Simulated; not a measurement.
# CH2N (doublet): one geometry, many settings at distance H1–H2 along a hydrogen transfer = 0.818 Å

What do other methods and options give for CH2N (doublet) at this geometry, and how long do they take?

Method: the settings change from run to run; program: unnamed code, Gaussian basis.

11 further runs of the same task are left out: 8 that didn't finish, 3 set aside as unsound or not needed.

### 1 What is computed

The geometry derives from fragments relaxed apart (PBE0/def2-TZVP) and kept rigid, so it is no stationary point. A hydrogen atom is moved between rigid fragments.

4 atoms, charge 0, spin multiplicity 2.

Atoms are counted from 1 here; the program's logs count them from 0.

Bond lengths: H1–H2 0.818 Å, N3–C4 1.160 Å.

### 2 CCSD(T) on ROHF/6-31G*

File in.yaml:

```yaml
crystal:
  periodic: [false, false, false]
  atoms:
    - {symbol: H, position_ang: [0.000000, 0.000000, -1.669021]}
    - {symbol: H, position_ang: [0.000000, 0.000000, -0.851021]}
    - {symbol: N, position_ang: [0.000000, 0.000000, 1.840063]}
    - {symbol: C, position_ang: [0.000000, 0.000000, 0.679979]}
basis:
  gaussian: {orbitals: "6-31G*"}
magnetization: {spin_polarized: false, initial_magnetization: 1}
correlation: {method: ccsd_t, electrons: valence}
scf: {lower_state_search: light}
output: {forces: true}
```

Run with:

```bash
$ dft run in.yaml --threads 1 --pin off --events-out ev --progress --plain --max-ram 2393MiB
```

What it wrote, shortened:

```text
Functional definition: HF
  name "HF"
  cite "Fock, Z. Phys. 61, 126 (1930) doi:10.1007/BF01340294"
  parent pbe
[...]
346 factors; integrals over basis functions are off by at most 8.4e-4 eV
[...]
mean field -2538.68470099 eV, -93.2949419790 hartree, gradient 1.4e-6 eV, S^2 0.750000; 5 other end points of the search recorded, 0 dependent functions left out
[...]
determinant -2538.68470099 eV, -93.2949419790 hartree, with singles and doubles -2547.29924295 eV, -93.6115205571 hartree
determinant -2537.49740578 eV, -93.2513096849 hartree, with singles and doubles -2544.87172088 eV, -93.5223107662 hartree
[...]
second order -8.07918216 eV of doubles, -0.14551859 eV of singles
cycle   1  -8.61317916 eV  change    1.4e-3 eV  update   2.9e-3
[...]
cycle  11  -8.61499452 eV  change   -1.2e-6 eV  update   5.2e-7
perturbative correction -0.38018448 eV, -0.0139715218 hartree
[...]
Total energy: -2547.67987998 eV, -93.6255087098 hartree
Atom 0 at     0.000000     0.000000    -1.669021 Å, force    -0.000000     0.000000    -0.211271 eV/Å
Atom 1 at     0.000000     0.000000    -0.851021 Å, force     0.000000     0.000000     0.292679 eV/Å
Atom 2 at     0.000000     0.000000     1.840063 Å, force     0.000000    -0.000000     2.707608 eV/Å
Atom 3 at     0.000000     0.000000     0.679979 Å, force    -0.000000     0.000000    -2.789015 eV/Å
Dipole moment:    -0.000000     0.000000    -0.547090 e Å
```

Run time: 2.5 s. Hardware: 1 thread of Intel Xeon 6975P-C, shared host.

From the report: correlation -8.9952 eV; T1 0.037; largest double amplitude 0.10.

### 3 BCCD(T) on UHF/cc-pVDZ

File in.yaml:

```yaml
crystal:
  periodic: [false, false, false]
  atoms:
    - {symbol: H, position_ang: [0.000000, 0.000000, -1.669021]}
    - {symbol: H, position_ang: [0.000000, 0.000000, -0.851021]}
    - {symbol: N, position_ang: [0.000000, 0.000000, 1.840063]}
    - {symbol: C, position_ang: [0.000000, 0.000000, 0.679979]}
basis:
  gaussian: {orbitals: cc-pVDZ}
magnetization: {spin_polarized: true, initial_magnetization: 1}
correlation: {method: bccd_t, electrons: outside_noble_gas}
```

Same command.

What it wrote, shortened:

```text
Functional definition: HF
  name "HF"
  cite "Fock, Z. Phys. 61, 126 (1930) doi:10.1007/BF01340294"
  parent pbe
[...]
357 factors; integrals over basis functions are off by at most 9.2e-4 eV
[...]
mean field -2539.55430855 eV, -93.3268994674 hartree, gradient 1.5e-6 eV, S^2 1.087426; 5 other end points of the search recorded, 0 dependent functions left out
[...]
reference -2539.55430855 eV, -93.3268994674 hartree; 6, 5 occupied and 30, 31 virtual orbitals, 357 factors
second order -7.19788424 eV of doubles, -0.00000000 eV of singles
cycle   1  -8.21928731 eV  change    6.3e-2 eV  update   3.3e-2
[...]
cycle  13  -8.24621990 eV  change    5.6e-7 eV  update   8.1e-6
perturbative correction -0.42418475 eV, -0.0155885019 hartree
Total energy: -2548.22471319 eV, -93.6455309611 hartree
```

It took 1.6 s on 1 thread of Intel Xeon 6975P-C, shared host.

From the report: ⟨S²⟩ of the determinant 1.087 (pure doublet: 0.75); correlation -8.6704 eV; largest double amplitude 0.10.

### 4 HF/6-31++G**

in.yaml, as its differences from that of step 3:

```diff
@@ -8,4 +8,5 @@
 basis:
-  gaussian: {orbitals: cc-pVDZ}
+  gaussian: {orbitals: "6-31++G**"}
 magnetization: {spin_polarized: true, initial_magnetization: 1}
-correlation: {method: bccd_t, electrons: outside_noble_gas}
+hamiltonian: {xc: hf}
+output: {forces: true, orbitals: {seedname: orbitals}}
```

Same command.

What it wrote, shortened:

```text
Functional definition: HF
  name "HF"
  cite "Fock, Z. Phys. 61, 126 (1930) doi:10.1007/BF01340294"
  parent pbe
[...]
459 factors; integrals over basis functions are off by at most 1.0e-3 eV
[...]
mean field -2539.44475799 eV, -93.3228735588 hartree, gradient 1.8e-5 eV, S^2 1.092958; 0 other end points of the search recorded, 0 dependent functions left out
[...]
reference -2539.44475799 eV, -93.3228735588 hartree; 8, 7 occupied and 42, 43 virtual orbitals, 459 factors
Total energy: -2539.44475799 eV, -93.3228735588 hartree
Atom 0 at     0.000000     0.000000    -1.669021 Å, force    -0.000000    -0.000000     0.397599 eV/Å
Atom 1 at     0.000000     0.000000    -0.851021 Å, force     0.000000     0.000000    -0.432575 eV/Å
Atom 2 at     0.000000     0.000000     1.840063 Å, force     0.000000    -0.000000    -0.313255 eV/Å
Atom 3 at     0.000000     0.000000     0.679979 Å, force    -0.000000     0.000000     0.348230 eV/Å
Dipole moment:     0.000000    -0.000000    -0.677383 e Å
```

Wall time 0.45 s (1 thread of Intel Xeon 6975P-C, shared host).

From the report: ⟨S²⟩ of the determinant 1.093 (pure doublet: 0.75).

### 5 CISDT/6-31G

in.yaml, as its differences from that of step 4:

```diff
@@ -8,5 +8,4 @@
 basis:
-  gaussian: {orbitals: "6-31++G**"}
-magnetization: {spin_polarized: true, initial_magnetization: 1}
-hamiltonian: {xc: hf}
-output: {forces: true, orbitals: {seedname: orbitals}}
+  gaussian: {orbitals: 6-31G}
+magnetization: {spin_polarized: false, initial_magnetization: 1}
+correlation: {active_space: {ras: {orbitals: [5, 1, 14], electrons: 11, max_holes: 3, max_particles: 3}, fixed_orbitals: true}}
```

Same command.

What it wrote, shortened:

```text
Functional definition: HF
  name "HF"
  cite "Fock, Z. Phys. 61, 126 (1930) doi:10.1007/BF01340294"
  parent pbe
[...]
323 factors; integrals over basis functions are off by at most 7.4e-4 eV
[...]
mean field -2537.41761379 eV, -93.2483773835 hartree, gradient 5.4e-6 eV, S^2 0.750000; 5 other end points of the search recorded, 0 dependent functions left out
reference -2537.41761379 eV, -93.2483773835 hartree; 8, 7 occupied and 14, 15 virtual orbitals, 323 factors
state -2543.77160313 eV, -93.4818821847 hartree
Total energy: -2543.77160313 eV, -93.4818821847 hartree
```

Run time: 4.1 s. Hardware: 1 thread of Intel Xeon 6975P-C, shared host.

From the report: 80,274 determinants.

### 6 BCCD(T)/6-31G*

in.yaml, as its differences from that of step 5:

```diff
@@ -8,4 +8,6 @@
 basis:
-  gaussian: {orbitals: 6-31G}
+  gaussian: {orbitals: "6-31G*"}
 magnetization: {spin_polarized: false, initial_magnetization: 1}
-correlation: {active_space: {ras: {orbitals: [5, 1, 14], electrons: 11, max_holes: 3, max_particles: 3}, fixed_orbitals: true}}
+hamiltonian: {xc: {name: PBE0}}
+correlation: {method: bccd_t, electrons: valence}
+accuracy: high
```

Same command.

What it wrote, shortened:

```text
Functional definition: PBE0
  name "PBE0"
  cite "Adamo & Barone, J. Chem. Phys. 110, 6158 (1999) doi:10.1063/1.478522"
  cite "Perdew, Burke & Ernzerhof, Phys. Rev. Lett. 77, 3865 (1996) doi:10.1103/PhysRevLett.77.3865"
  parent pbe
[...]
641 factors; integrals over basis functions are off by at most 3.5e-9 eV
[...]
reference -2538.30001222 eV, -93.2808049276 hartree; 6, 5 occupied and 26, 27 virtual orbitals, 641 factors
second order -8.72191208 eV of doubles, -0.37943240 eV of singles
cycle   1  -8.34553627 eV  change    7.5e-1 eV  update   1.3e-1
[...]
cycle  28  -8.91964874 eV  change   3.5e-10 eV  update   1.3e-9
perturbative correction -0.42458323 eV, -0.0156031460 hartree
Total energy: -2547.64424419 eV, -93.6241991188 hartree
```

Run time: 3 s. Hardware: 1 thread of Intel Xeon 6975P-C, shared host.

From the report: correlation -9.3442 eV; largest double amplitude 0.10.

(Part 1 of 3 ends here.)
